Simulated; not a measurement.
In PBE in a plane-wave PAW code, SnSe2 in the CdI2 type structure (P-3m1) relaxes to a = 3.872 Å, c = 7.009 Å. Sn has 6 nearest neighbours from 2.75 Å (octahedral); Se has 3 nearest neighbours from 2.75 Å (trigonal pyramidal). Against the elements it lies at -0.34 eV/atom, with no fitted shifts.

The Kohn–Sham gap is 0.69 eV (indirect).

Measured, for comparison: gap (eV) 0.98 [indirect; temperature not stated; as given in Joseph M. Gonzalez, Ivan I. Oleynik, Physical review. B. (2016), arXiv:1609.04381] against 0.69 (no spin–orbit coupling); c (Å) 6.140 [temperature not stated; as given in Joseph M. Gonzalez, Ivan I. Oleynik, Physical review. B. (2016), arXiv:1609.04381] against 7.009; ΔH_f (eV/atom) -0.43 [room temperature; 298 K; as given in Yubo Zhang, Daniil A. Kitchaev, Julia Yang et al., npj Computational Materials (2018), doi:10.1038/s41524-018-0065-z] against -0.34. The calculation is for a static lattice.

The cell was relaxed with PBE under the symmetry of its start. The volume lies over 15 % above that of the usual cell of this phase: another minimum, or an error of the functional. A crystal of weakly bound layers computed without a dispersion correction: the cell and the soft elastic constants depend strongly on that. The references are the lowest solids computed at this level, not always the standard phases. Scalar-relativistic: spin–orbit coupling is off unless named, which matters more the heavier the elements.

Potentials: the later of the program's two PAW sets.
